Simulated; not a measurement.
# H₃O (doublet): wave-function methods side by side at distance O1–H3 along a hydrogen transfer = 1.024 Å, 6-31G

Aim: climb from Hartree-Fock through coupled cluster and multireference methods for H₃O (doublet) at one geometry and basis, and see what each rung misses.

Method: 6-31G, core rule «outside noble gas», up to 1 orbitals frozen; program: unnamed code, Gaussian basis.

The runs, in order: UHF; CCSD(T) on ROHF; CCSD(T) on UHF; BCCD(T) on ROHF; CISD; CCSDT(Q) on ROHF; CCSDT(Q) on UHF; CISDTQ; CCSDTQ on ROHF; CCSDTQ on UHF; CASSCF and MRCISD+Q, 3 electrons in 3 orbitals; CASSCF and NEVPT2, 3 electrons in 3 orbitals; CASSCF and MRCISD+Q, 9 electrons in 7 orbitals; CASSCF and NEVPT2, 9 electrons in 7 orbitals; Full CI.

32 further runs of the same task are left out: 2 that didn't finish, 30 set aside as unsound or not needed.

### Step 1. What is computed

The geometry derives from fragments relaxed apart (PBE0/def2-TZVP) and kept rigid, so it is no stationary point. A hydrogen atom is moved between rigid fragments.

4 atoms, charge 0, spin multiplicity 2.

Atoms are counted from 1 here; the program's logs count them from 0.

Bond lengths: O1–H2 0.960 Å, O1–H3 1.024 Å. Angles: H2–O1–H3 105.1°.

In the tables R marks a restricted open-shell determinant and U an unrestricted one; 'pair' is the active space of 3 electrons in 3 orbitals; 'valence' is the active space of 9 electrons in 7 orbitals; energies count from the table's Hartree-Fock row.

### Step 2. UHF

Contents of in.yaml:

```yaml
crystal:
  periodic: [false, false, false]
  atoms:
    - {symbol: O, position_ang: [-0.143360, -0.049094, 0.000000]}
    - {symbol: H, position_ang: [-0.392670, 0.877481, 0.000000]}
    - {symbol: H, position_ang: [0.880640, -0.049094, 0.000000]}
    - {symbol: H, position_ang: [1.787640, -0.049094, 0.000000]}
basis:
  gaussian: {orbitals: 6-31G}
magnetization: {spin_polarized: true, initial_magnetization: 1}
hamiltonian: {xc: hf}
output: {orbitals: {seedname: orbitals}}
```

Started as:

```sh
dft run in.yaml --threads 1 --pin off --events-out ev --progress --plain --max-ram 2393MiB
```

The log of the run:

```text
Functional definition: HF
  name "HF"
  cite "Fock, Z. Phys. 61, 126 (1930) doi:10.1007/BF01340294"
  parent pbe
  exchange = exact_x
  correlation = 0
171 factors; integrals over basis functions are off by at most 6.4e-4 eV
mean field evaluation 1: about -2078.2554 eV, gradient 2.0e1 eV
mean field evaluation 2: about -2078.2583 eV, gradient 2.0e1 eV
mean field evaluation 4: about -2080.0504 eV, gradient 1.9e0 eV
mean field evaluation 8: about -2080.0883 eV, gradient 2.3e-4 eV
mean field -2080.08831488 eV, -76.4418356374 hartree, gradient 1.7e-5 eV, S^2 0.771005; 0 other end points of the search recorded, 0 dependent functions left out
reference -2080.08831488 eV, -76.4418356374 hartree; 6, 5 occupied and 9, 10 virtual orbitals, 171 factors
Total energy: -2080.08831488 eV, -76.4418356374 hartree
```

It took 0.12 s on 1 thread of AMD EPYC 7R43, shared host.

From the report: ⟨S²⟩ of the determinant 0.771 (pure doublet: 0.75).

### Step 3. CCSD(T) on ROHF

in.yaml: that of step 2 with these lines changed.

```diff
@@ -9,4 +9,3 @@
   gaussian: {orbitals: 6-31G}
-magnetization: {spin_polarized: true, initial_magnetization: 1}
-hamiltonian: {xc: hf}
-output: {orbitals: {seedname: orbitals}}
+magnetization: {spin_polarized: false, initial_magnetization: 1}
+correlation: {method: ccsd_t, electrons: outside_noble_gas}
```

Launched as before.

The log of the run, shortened:

```text
Functional definition: HF
  name "HF"
  cite "Fock, Z. Phys. 61, 126 (1930) doi:10.1007/BF01340294"
  parent pbe
[...]
171 factors; integrals over basis functions are off by at most 6.4e-4 eV
[...]
mean field -2079.88620739 eV, -76.4344083243 hartree, gradient 1.4e-6 eV, S^2 0.750000; 3 other end points of the search recorded, 0 dependent functions left out
[...]
determinant -2079.88620739 eV, -76.4344083243 hartree, with singles and doubles -2083.90582783 eV, -76.5821266505 hartree
determinant -2077.55977640 eV, -76.3489135622 hartree, with singles and doubles -2080.84776945 eV, -76.4697450778 hartree
1 core orbitals not correlated: weight in the atoms' cores, before any rotation towards them, 1.000 or more for the frozen orbitals, at most 0.000 for the correlated occupied ones
reference -2079.88620739 eV, -76.4344083243 hartree; 5, 4 occupied and 9, 10 virtual orbitals, 171 factors
second order -3.71104129 eV of doubles, -0.09639806 eV of singles
cycle   1  -4.01938277 eV  change    2.4e-4 eV  update   4.9e-4
[...]
cycle   6  -4.01928092 eV  change   -1.0e-5 eV  update   5.5e-6
perturbative correction -0.03969479 eV, -0.0014587566 hartree
Total energy: -2083.94518310 eV, -76.5835729302 hartree
```

Run time: 0.42 s. Hardware: 1 thread of AMD EPYC 7R43, shared host.

From the report: correlation -4.0590 eV; T1 0.022; largest double amplitude 0.05.

### Step 4. CCSD(T) on UHF

in.yaml: that of step 3 with these lines changed.

```diff
@@ -9,3 +9,3 @@
   gaussian: {orbitals: 6-31G}
-magnetization: {spin_polarized: false, initial_magnetization: 1}
+magnetization: {spin_polarized: true, initial_magnetization: 1}
 correlation: {method: ccsd_t, electrons: outside_noble_gas}
```

Same command.

The log of the run, shortened:

```text
Functional definition: HF
  name "HF"
  cite "Fock, Z. Phys. 61, 126 (1930) doi:10.1007/BF01340294"
  parent pbe
[...]
171 factors; integrals over basis functions are off by at most 6.4e-4 eV
[...]
mean field -2080.08831488 eV, -76.4418356374 hartree, gradient 2.3e-6 eV, S^2 0.771005; 3 other end points of the search recorded, 0 dependent functions left out
determinant -2080.08831488 eV, -76.4418356374 hartree, with singles and doubles -2083.91029008 eV, -76.5822906353 hartree
determinant -2077.60708471 eV, -76.3506521103 hartree, with singles and doubles -2080.84806834 eV, -76.4697560620 hartree
1 core orbitals not correlated: weight in the atoms' cores, before any rotation towards them, 1.000 or more for the frozen orbitals, at most 0.000 for the correlated occupied ones
reference -2080.08831488 eV, -76.4418356374 hartree; 5, 4 occupied and 9, 10 virtual orbitals, 171 factors
second order -3.55706843 eV of doubles, -0.00000000 eV of singles
cycle   1  -3.82201833 eV  change   -4.3e-5 eV  update   4.3e-4
[...]
cycle   6  -3.82209572 eV  change   -4.9e-6 eV  update   2.3e-6
perturbative correction -0.03624540 eV, -0.0013319938 hartree
Total energy: -2083.94665600 eV, -76.5836270584 hartree
```

Wall time 0.39 s (1 thread of AMD EPYC 7R43, shared host).

From the report: ⟨S²⟩ of the determinant 0.771 (pure doublet: 0.75); correlation -3.8583 eV; T1 0.012; largest double amplitude 0.05.

### Step 5. BCCD(T) on ROHF

in.yaml: that of step 4 with these lines changed.

```diff
@@ -9,3 +9,3 @@
   gaussian: {orbitals: 6-31G}
-magnetization: {spin_polarized: true, initial_magnetization: 1}
-correlation: {method: ccsd_t, electrons: outside_noble_gas}
+magnetization: {spin_polarized: false, initial_magnetization: 1}
+correlation: {method: bccd_t, electrons: outside_noble_gas}
```

Same command.

The log of the run, shortened:

```text
Functional definition: HF
  name "HF"
  cite "Fock, Z. Phys. 61, 126 (1930) doi:10.1007/BF01340294"
  parent pbe
[...]
171 factors; integrals over basis functions are off by at most 6.4e-4 eV
[...]
mean field -2079.88620739 eV, -76.4344083243 hartree, gradient 1.4e-6 eV, S^2 0.750000; 3 other end points of the search recorded, 0 dependent functions left out
[...]
determinant -2079.88620739 eV, -76.4344083243 hartree, with singles and doubles -2083.90582783 eV, -76.5821266505 hartree
determinant -2077.55977640 eV, -76.3489135622 hartree, with singles and doubles -2080.84776945 eV, -76.4697450778 hartree
1 core orbitals not correlated: weight in the atoms' cores, before any rotation towards them, 1.000 or more for the frozen orbitals, at most 0.000 for the correlated occupied ones
reference -2079.88620739 eV, -76.4344083243 hartree; 5, 4 occupied and 9, 10 virtual orbitals, 171 factors
second order -3.71104129 eV of doubles, -0.09639806 eV of singles
cycle   1  -4.02085706 eV  change   -1.2e-3 eV  update   6.7e-3
[...]
cycle   8  -4.01735411 eV  change   -5.1e-6 eV  update   7.9e-6
perturbative correction -0.04253724 eV, -0.0015632147 hartree
Total energy: -2083.94609874 eV, -76.5836065793 hartree
```

Wall time 0.54 s (1 thread of AMD EPYC 7R43, shared host).

From the report: correlation -4.0599 eV; largest double amplitude 0.05.

### Step 6. CISD

in.yaml: that of step 5 with these lines changed.

```diff
@@ -10,2 +10,2 @@
 magnetization: {spin_polarized: false, initial_magnetization: 1}
-correlation: {method: bccd_t, electrons: outside_noble_gas}
+correlation: {active_space: {ras: {orbitals: [4, 1, 9], electrons: 9, max_holes: 2, max_particles: 2}, fixed_orbitals: true}}
```

The command is unchanged.

The log of the run:

```text
Functional definition: HF
  name "HF"
  cite "Fock, Z. Phys. 61, 126 (1930) doi:10.1007/BF01340294"
  parent pbe
  exchange = exact_x
  correlation = 0
171 factors; integrals over basis functions are off by at most 6.4e-4 eV
mean field evaluation 1: about -2078.1722 eV, gradient 2.7e1 eV
mean field evaluation 2: about -2078.1743 eV, gradient 2.7e1 eV
mean field evaluation 4: about -2079.8413 eV, gradient 2.1e0 eV
mean field evaluation 8: about -2079.8861 eV, gradient 8.7e-2 eV
mean field evaluation 16: about -2077.5374 eV, gradient 2.5e0 eV
mean field evaluation 32: about -2077.5598 eV, gradient 6.0e-4 eV
mean field -2079.88620739 eV, -76.4344083243 hartree, gradient 1.4e-6 eV, S^2 0.750000; 3 other end points of the search recorded, 0 dependent functions left out
reference -2079.88620739 eV, -76.4344083243 hartree; 6, 5 occupied and 9, 10 virtual orbitals, 171 factors
state -2083.73129771 eV, -76.5757127872 hartree
Total energy: -2083.73129771 eV, -76.5757127872 hartree
```

Run time: 0.33 s. Hardware: 1 thread of AMD EPYC 7R43, shared host.

From the report: 2,036 determinants.

### Step 7. CCSDT(Q) on ROHF

in.yaml: that of step 6 with these lines changed.

```diff
@@ -10,2 +10,2 @@
 magnetization: {spin_polarized: false, initial_magnetization: 1}
-correlation: {active_space: {ras: {orbitals: [4, 1, 9], electrons: 9, max_holes: 2, max_particles: 2}, fixed_orbitals: true}}
+correlation: {method: ccsdt_q, electrons: outside_noble_gas}
```

Same command.

The log of the run, shortened:

```text
Functional definition: HF
  name "HF"
  cite "Fock, Z. Phys. 61, 126 (1930) doi:10.1007/BF01340294"
  parent pbe
[...]
269 factors; integrals over basis functions are off by at most 3.2e-8 eV
[...]
mean field -2079.88624456 eV, -76.4344096900 hartree, gradient 1.4e-6 eV, S^2 0.750000; 3 other end points of the search recorded, 0 dependent functions left out
[...]
determinant -2079.88624456 eV, -76.4344096900 hartree, with singles and doubles -2083.90590762 eV, -76.5821295830 hartree
determinant -2077.55982383 eV, -76.3489153051 hartree, with singles and doubles -2080.84786047 eV, -76.4697484230 hartree
1 core orbitals not correlated: weight in the atoms' cores, before any rotation towards them, 1.000 or more for the frozen orbitals, at most 0.000 for the correlated occupied ones
reference -2079.88624456 eV, -76.4344096900 hartree; 5, 4 occupied and 9, 10 virtual orbitals, 269 factors
second order -3.71111900 eV of doubles, -0.09639790 eV of singles
cycle   1  -3.85213778 eV  change   -4.1e-2 eV  update   4.8e-2
[...]
cycle  14  -4.06403774 eV  change   -8.3e-9 eV  update   7.5e-7
perturbative correction -0.01359889 eV, -0.0004997502 hartree
Total energy: -2083.96388119 eV, -76.5842600723 hartree
```

It took 2.6 s on 1 thread of AMD EPYC 7R43, shared host.

From the report: correlation -4.0776 eV; T1 0.022; largest double amplitude 0.05.

### Step 8. CCSDT(Q) on UHF

in.yaml: that of step 7 with these lines changed.

```diff
@@ -9,3 +9,3 @@
   gaussian: {orbitals: 6-31G}
-magnetization: {spin_polarized: false, initial_magnetization: 1}
+magnetization: {spin_polarized: true, initial_magnetization: 1}
 correlation: {method: ccsdt_q, electrons: outside_noble_gas}
```

Launched as before.

The log of the run, shortened:

```text
Functional definition: HF
  name "HF"
  cite "Fock, Z. Phys. 61, 126 (1930) doi:10.1007/BF01340294"
  parent pbe
[...]
269 factors; integrals over basis functions are off by at most 3.2e-8 eV
[...]
mean field -2080.08835143 eV, -76.4418369807 hartree, gradient 2.3e-6 eV, S^2 0.771005; 3 other end points of the search recorded, 0 dependent functions left out
determinant -2080.08835143 eV, -76.4418369807 hartree, with singles and doubles -2083.91037010 eV, -76.5822935759 hartree
determinant -2077.60713176 eV, -76.3506538394 hartree, with singles and doubles -2080.84815934 eV, -76.4697594062 hartree
1 core orbitals not correlated: weight in the atoms' cores, before any rotation towards them, 1.000 or more for the frozen orbitals, at most 0.000 for the correlated occupied ones
reference -2080.08835143 eV, -76.4418369807 hartree; 5, 4 occupied and 9, 10 virtual orbitals, 269 factors
second order -3.55714431 eV of doubles, -0.00000000 eV of singles
cycle   1  -3.64840658 eV  change   -9.1e-2 eV  update   4.7e-2
[...]
cycle  14  -3.86242518 eV  change   -3.5e-7 eV  update   2.8e-7
perturbative correction -0.01290342 eV, -0.0004741918 hartree
Total energy: -2083.96368003 eV, -76.5842526796 hartree
```

Wall time 2.4 s (1 thread of AMD EPYC 7R43, shared host).

From the report: ⟨S²⟩ of the determinant 0.771 (pure doublet: 0.75); correlation -3.8753 eV; T1 0.012; largest double amplitude 0.05.

### Step 9. CISDTQ

in.yaml: that of step 8 with these lines changed.

```diff
@@ -9,3 +9,3 @@
   gaussian: {orbitals: 6-31G}
-magnetization: {spin_polarized: true, initial_magnetization: 1}
-correlation: {method: ccsdt_q, electrons: outside_noble_gas}
+magnetization: {spin_polarized: false, initial_magnetization: 1}
+correlation: {active_space: {ras: {orbitals: [4, 1, 9], electrons: 9, max_holes: 4, max_particles: 4}, fixed_orbitals: true}}
```

Launched as before.

The log of the run:

```text
Functional definition: HF
  name "HF"
  cite "Fock, Z. Phys. 61, 126 (1930) doi:10.1007/BF01340294"
  parent pbe
  exchange = exact_x
  correlation = 0
171 factors; integrals over basis functions are off by at most 6.4e-4 eV
mean field evaluation 1: about -2078.1722 eV, gradient 2.7e1 eV
mean field evaluation 2: about -2078.1743 eV, gradient 2.7e1 eV
mean field evaluation 4: about -2079.8413 eV, gradient 2.1e0 eV
mean field evaluation 8: about -2079.8861 eV, gradient 8.7e-2 eV
mean field evaluation 16: about -2077.5374 eV, gradient 2.5e0 eV
mean field evaluation 32: about -2077.5598 eV, gradient 6.0e-4 eV
mean field -2079.88620739 eV, -76.4344083243 hartree, gradient 1.4e-6 eV, S^2 0.750000; 3 other end points of the search recorded, 0 dependent functions left out
reference -2079.88620739 eV, -76.4344083243 hartree; 6, 5 occupied and 9, 10 virtual orbitals, 171 factors
state -2083.95707787 eV, -76.5840100548 hartree
Total energy: -2083.95707787 eV, -76.5840100548 hartree
```

It took 1.4 s on 1 thread of AMD EPYC 7R43, shared host.

From the report: 115,202 determinants.

### Step 10. CCSDTQ on ROHF

in.yaml: that of step 9 with these lines changed.

```diff
@@ -10,2 +10,2 @@
 magnetization: {spin_polarized: false, initial_magnetization: 1}
-correlation: {active_space: {ras: {orbitals: [4, 1, 9], electrons: 9, max_holes: 4, max_particles: 4}, fixed_orbitals: true}}
+correlation: {method: ccsdtq, electrons: outside_noble_gas}
```

The command is unchanged.

The log of the run, shortened:

```text
Functional definition: HF
  name "HF"
  cite "Fock, Z. Phys. 61, 126 (1930) doi:10.1007/BF01340294"
  parent pbe
[...]
269 factors; integrals over basis functions are off by at most 3.2e-8 eV
[...]
mean field -2079.88624456 eV, -76.4344096900 hartree, gradient 1.4e-6 eV, S^2 0.750000; 3 other end points of the search recorded, 0 dependent functions left out
[...]
determinant -2079.88624456 eV, -76.4344096900 hartree, with singles and doubles -2083.90590762 eV, -76.5821295830 hartree
determinant -2077.55982383 eV, -76.3489153051 hartree, with singles and doubles -2080.84786047 eV, -76.4697484230 hartree
1 core orbitals not correlated: weight in the atoms' cores, before any rotation towards them, 1.000 or more for the frozen orbitals, at most 0.000 for the correlated occupied ones
reference -2079.88624456 eV, -76.4344096900 hartree; 5, 4 occupied and 9, 10 virtual orbitals, 269 factors
second order -3.71111900 eV of doubles, -0.09639790 eV of singles
cycle   1  -3.85213778 eV  change   -4.1e-2 eV  update   4.8e-2
[...]
cycle  15  -4.07664480 eV  change    6.3e-8 eV  update   5.4e-7
Total energy: -2083.96288936 eV, -76.5842236232 hartree
```

Run time: 21 s. Hardware: 1 thread of AMD EPYC 7R43, shared host.

From the report: correlation -4.0766 eV; T1 0.022; largest double amplitude 0.05.

### Step 11. CCSDTQ on UHF

in.yaml: that of step 10 with these lines changed.

```diff
@@ -9,3 +9,3 @@
   gaussian: {orbitals: 6-31G}
-magnetization: {spin_polarized: false, initial_magnetization: 1}
+magnetization: {spin_polarized: true, initial_magnetization: 1}
 correlation: {method: ccsdtq, electrons: outside_noble_gas}
```

Launched as before.

The log of the run, shortened:

```text
Functional definition: HF
  name "HF"
  cite "Fock, Z. Phys. 61, 126 (1930) doi:10.1007/BF01340294"
  parent pbe
[...]
269 factors; integrals over basis functions are off by at most 3.2e-8 eV
[...]
mean field -2080.08835143 eV, -76.4418369807 hartree, gradient 2.3e-6 eV, S^2 0.771005; 3 other end points of the search recorded, 0 dependent functions left out
determinant -2080.08835143 eV, -76.4418369807 hartree, with singles and doubles -2083.91037010 eV, -76.5822935759 hartree
determinant -2077.60713176 eV, -76.3506538394 hartree, with singles and doubles -2080.84815934 eV, -76.4697594062 hartree
1 core orbitals not correlated: weight in the atoms' cores, before any rotation towards them, 1.000 or more for the frozen orbitals, at most 0.000 for the correlated occupied ones
reference -2080.08835143 eV, -76.4418369807 hartree; 5, 4 occupied and 9, 10 virtual orbitals, 269 factors
second order -3.55714431 eV of doubles, -0.00000000 eV of singles
cycle   1  -3.64840658 eV  change   -9.1e-2 eV  update   4.7e-2
[...]
cycle  15  -3.87464023 eV  change   -1.3e-7 eV  update   2.2e-7
Total energy: -2083.96299166 eV, -76.5842273826 hartree
```

Run time: 19 s. Hardware: 1 thread of AMD EPYC 7R43, shared host.

From the report: ⟨S²⟩ of the determinant 0.771 (pure doublet: 0.75); correlation -3.8746 eV; T1 0.012; largest double amplitude 0.05.

### Step 12. CASSCF and MRCISD+Q, 3 electrons in 3 orbitals

in.yaml: that of step 11 with these lines changed.

```diff
@@ -9,3 +9,3 @@
   gaussian: {orbitals: 6-31G}
-magnetization: {spin_polarized: true, initial_magnetization: 1}
-correlation: {method: ccsdtq, electrons: outside_noble_gas}
+magnetization: {spin_polarized: false, initial_magnetization: 1}
+correlation: {method: fic_mrcisd_q, electrons: outside_noble_gas, active_space: {window: {electrons: 3, orbitals: 3}}}
```

Launched as before.

The log of the run, shortened:

```text
Functional definition: HF
  name "HF"
  cite "Fock, Z. Phys. 61, 126 (1930) doi:10.1007/BF01340294"
  parent pbe
[...]
171 factors; integrals over basis functions are off by at most 6.4e-4 eV
[...]
mean field -2079.88620739 eV, -76.4344083243 hartree, gradient 1.4e-6 eV, S^2 0.750000; 3 other end points of the search recorded, 0 dependent functions left out
reference -2079.88620739 eV, -76.4344083243 hartree; 6, 5 occupied and 9, 10 virtual orbitals, 171 factors
state -2080.64024678 eV, -76.4621187606 hartree
contracted CI cycle   1: correlation 0.00000000 eV, 0.0000000000 hartree, residual 1.72e1 eV
contracted CI cycle   2: correlation -3.01382055 eV, -0.1107558625 hartree, residual 3.05e0 eV
contracted CI cycle   3: correlation -3.14296728 eV, -0.1155019171 hartree, residual 7.34e-1 eV
contracted CI cycle   4: correlation -3.15059969 eV, -0.1157824032 hartree, residual 1.82e-1 eV
contracted CI cycle   5: correlation -3.15115095 eV, -0.1158026615 hartree, residual 6.63e-2 eV
contracted CI cycle   6: correlation -3.15123287 eV, -0.1158056718 hartree, residual 2.78e-2 eV
contracted CI cycle   7: correlation -3.15124707 eV, -0.1158061937 hartree, residual 1.02e-2 eV
contracted CI cycle   8: correlation -3.15124882 eV, -0.1158062581 hartree, residual 3.43e-3 eV
contracted CI cycle   9: correlation -3.15124902 eV, -0.1158062653 hartree, residual 1.29e-3 eV
state -2080.64024678 eV, -76.4621187606 hartree; corrected -2083.91322764 eV, -76.5823985886 hartree
Total energy: -2083.91322764 eV, -76.5823985886 hartree
```

Run time: 0.33 s. Hardware: 1 thread of AMD EPYC 7R43, shared host.

From the report: 9 determinants; active occupations 1.97, 1.00, 0.02.

### Step 13. CASSCF and NEVPT2, 3 electrons in 3 orbitals

in.yaml: that of step 12 with these lines changed.

```diff
@@ -10,2 +10,2 @@
 magnetization: {spin_polarized: false, initial_magnetization: 1}
-correlation: {method: fic_mrcisd_q, electrons: outside_noble_gas, active_space: {window: {electrons: 3, orbitals: 3}}}
+correlation: {method: sc_nevpt2, electrons: outside_noble_gas, active_space: {window: {electrons: 3, orbitals: 3}}}
```

Same command.

The log of the run:

```text
Functional definition: HF
  name "HF"
  cite "Fock, Z. Phys. 61, 126 (1930) doi:10.1007/BF01340294"
  parent pbe
  exchange = exact_x
  correlation = 0
171 factors; integrals over basis functions are off by at most 6.4e-4 eV
mean field evaluation 1: about -2078.1722 eV, gradient 2.7e1 eV
mean field evaluation 2: about -2078.1743 eV, gradient 2.7e1 eV
mean field evaluation 4: about -2079.8413 eV, gradient 2.1e0 eV
mean field evaluation 8: about -2079.8861 eV, gradient 8.7e-2 eV
mean field evaluation 16: about -2077.5374 eV, gradient 2.5e0 eV
mean field evaluation 32: about -2077.5598 eV, gradient 6.0e-4 eV
mean field -2079.88620739 eV, -76.4344083243 hartree, gradient 1.4e-6 eV, S^2 0.750000; 3 other end points of the search recorded, 0 dependent functions left out
reference -2079.88620739 eV, -76.4344083243 hartree; 6, 5 occupied and 9, 10 virtual orbitals, 171 factors
state -2080.64024678 eV, -76.4621187606 hartree
state -2080.64024678 eV, -76.4621187606 hartree; corrected -2083.76155334 eV, -76.5768246611 hartree
Total energy: -2083.76155334 eV, -76.5768246611 hartree
```

Run time: 0.18 s. Hardware: 1 thread of AMD EPYC 7R43, shared host.

From the report: 9 determinants; active occupations 1.97, 1.00, 0.02.

(Continued in part 2 of 2.)
